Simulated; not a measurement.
Q: ScCuO$_{2}$ in space group R-3m (No. 166; Sc on 3b, Cu on 3a, O on 6c) is relaxed with DFT-LDA with PAW potentials. What lattice parameters of the conventional cell result?

A: a = 3.167 Å, c = 16.757 Å.

Q: Give the free coordinates with the occupied sites.

A: In one choice of origin and axes:

```json
[
 {"atom": "Sc", "site": "3b", "symmetry": "-3m", "x": "0.0000", "y": "0.0000", "z": "0.5000"},
 {"atom": "Cu", "site": "3a", "symmetry": "-3m", "x": "0.0000", "y": "0.0000", "z": "0.0000"},
 {"atom": "O", "site": "6c", "symmetry": "3m", "x": "0.0000", "y": "0.0000", "z": "0.1067"}
]
```

Q: Is it a metal or does it have a gap at this level?

A: A gap of 2.18 eV, direct.

Measured, for comparison: gap (eV) 3.93 [optical gap; temperature not stated; as given in Xiaoming Wang, Weiwei Meng, Yanfa Yan, Journal of Applied Physics (2017), arXiv:1706.03877] against 2.18. The calculation is for a static lattice.

The workflow started from a Materials Project entry (that database holds measured and hypothetical structures alike); the Crystallography Open Database files this formula in space group No. 166, but the cells were not matched. Its standing as an ambient phase is unchecked. The cell was relaxed with LDA under the symmetry of its start; its stability against distortions is not shown here. No spin polarisation was allowed. No Hubbard U is applied.

Potentials: the later of the program's two PAW sets.
